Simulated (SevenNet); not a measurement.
Results of the machine-learned potential SevenNet-0 (trained on PBE and PBE+U data) for chalcopyrite AgGaS2.

Computed at the level's own relaxed cell.

Elastic tensor (GPa, Voigt notation, ions relaxed):

```
   74.6    48.8    48.4     0.0     0.0     0.0
   48.8    74.7    48.5     0.0     0.0     0.0
   48.4    48.5    64.9     0.0     0.0     0.0
    0.0     0.0     0.0    23.5     0.0     0.0
    0.0     0.0     0.0     0.0    23.4     0.0
    0.0     0.0     0.0     0.0     0.0    22.9
```

**Question.** Work out the Voigt, Reuss and Hill averages of the bulk and shear moduli, Young's modulus and Poisson's ratio from the printed constants.

**Answer.** K_V = [C11 + C22 + C33 + 2(C12 + C13 + C23)]/9 = [214.2 + 2 × 145.7]/9 = 56.2 GPa. G_V = [214.2 − 145.7 + 3 × 69.8]/15 = 18.5 GPa. From the compliances S = C⁻¹, K_R = 55.8 and G_R = 16.2 GPa. Hill means: K = 56.0, G = 17.4 GPa. E = 9KG/(3K + G) = 47 GPa, ν = (3K − 2G)/(6K + 2G) = 0.36, K/G = 3.22.

Measured, for comparison: elastic constant C11 87.9 GPa, elastic constant C12 58.4 GPa, elastic constant C44 24.1 GPa, elastic constant C33 75.8 GPa (temperature not stated, no zero-point or thermal correction; as tabulated in Oses et al. (2018), arXiv:1811.08464). Computed less measured: elastic constant C11 -15 %, elastic constant C12 -16 %, elastic constant C44 -2.5 %, elastic constant C33 -14 %.

A machine-learned potential is trained on density-functional data: it inherits that level's misses and adds fitting errors of its own.
